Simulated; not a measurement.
ScRu (CsCl type, space group No. 221), PBE in a plane-wave PAW code, all energies at zero smearing, with the estimated change up to a 700 eV cutoff added, with one set of potentials and settings (totals compare only within such a set). Cell of 2 atoms (1 Sc, 1 Ru): -8015.522 eV.

```json
[
 {"element": "Sc", "reference phase": "P6_3/mmc, 2 atoms in the cell", "E (eV/atom)": "-2135.8097"},
 {"element": "Ru", "reference phase": "P6_3/mmc, 2 atoms in the cell", "E (eV/atom)": "-5878.6876"}
]
```

Formation energy per atom, worked out: (-8015.522 − 1×(-2135.8097) − 1×(-5878.6876))/2 = -0.512 eV/atom (-49 kJ per mol of atoms), at 0 K, without zero-point energy or fitted corrections.

Measured, for comparison: ΔH_f (eV/atom) -0.46 [room temperature; 298 K; as given in Amanda Wang, Ryan Kingsbury, Matthew McDermott et al., Scientific Reports (2021), doi:10.1038/s41598-021-94550-5] against -0.51. The calculation is for a static lattice.

Space group Pm-3m (CsCl type). The first step of the workflow began from a Materials Project structure, measured or hypothetical; the Crystallography Open Database files this formula in space group No. 221, but the cells were not matched. Whether it is the stable phase at ambient conditions was not checked. Symmetry was held in the PBE relaxation; whether a distortion lowers the energy is not shown. No spin polarisation was allowed. The references are the lowest solids computed at this level, not always the standard phases.

Potentials: the later of the program's two PAW sets.
